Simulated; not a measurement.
In plane-wave PAW r²SCAN, CsPbCl₃ in the cubic perovskite structure (Pm-3m) relaxes to a = 5.671 Å. Cs has 12 nearest neighbours from 4.01 Å (cuboctahedral); Pb has 6 nearest neighbours from 2.84 Å (octahedral). Against the elements it lies at -1.70 eV/atom, with no fitted shifts.

The Kohn–Sham gap is 2.45 eV (direct). The valence maximum lies at R and the conduction minimum at R. The screened hybrid HSE06 puts the gap at 2.75 eV. Gap from r²SCAN with spin–orbit coupling: 1.17 eV. The hole mass is 0.21 mₑ (isotropic).

The bulk modulus is 24.8 GPa. The relaxed-ion elastic constants in GPa are C11 = 57.5, C12 = 8.4, C44 = 5.5. The elastic constants imply a Debye temperature near 161 K. Bader charges are Cs +0.91, Pb +1.32, Cl -0.74 e.

Measured, for comparison: a (Å) 5.605 [high temperature; as given in Roberto L. Moreira, Anderson Dias, Journal of Physics and Chemistry of Solids (2007), arXiv:cond-mat/0703451] against 5.671. The calculation is for a static lattice.

This is a known high-temperature phase of the composition, computed here at zero pressure and temperature. Symmetry was held in the r²SCAN relaxation; its stability against distortions is not shown here. The references are the lowest solids computed at this level, not always the standard phases (solids in place of the gases). Scalar-relativistic: spin–orbit coupling is off unless named, which matters more the heavier the elements.

Potentials: the later of the program's two PAW sets.
